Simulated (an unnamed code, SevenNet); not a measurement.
**Cubic perovskite BaSnO3: properties by level of theory**

Reference values: lattice constant a 4.116 Å (measured, temperature not stated, not corrected to a static lattice; as tabulated in Lee et al. (2017), arXiv:1707.09778).

| level (code) | lattice parameter a (Å) | bulk modulus B0 (GPa) |
|---|---|---|
| SevenNet-0 | 4.187 | [?] |
| SevenNet-l3i5 | 4.187 | 139 |
| LDA (unnamed code) | 4.083 | 166 |
| PBE+SOC (unnamed code) | 4.176 | 133 |
| PBEsol (unnamed code) | 4.122 | 151 |

### Question
Fill in the missing entries.

### Answer

- SevenNet-0, bulk modulus B0 (GPa): 135

Machine-learned potentials (SevenNet-0, SevenNet-l3i5) are trained on DFT data: a solid inside that data is no test of them.

The unnamed code's density-functional and Hartree–Fock values are scalar-relativistic unless marked +SOC, with PAW data made under PBE.

Static lattice: no zero-point or thermal effects.

The unnamed code is an electronic-structure program.
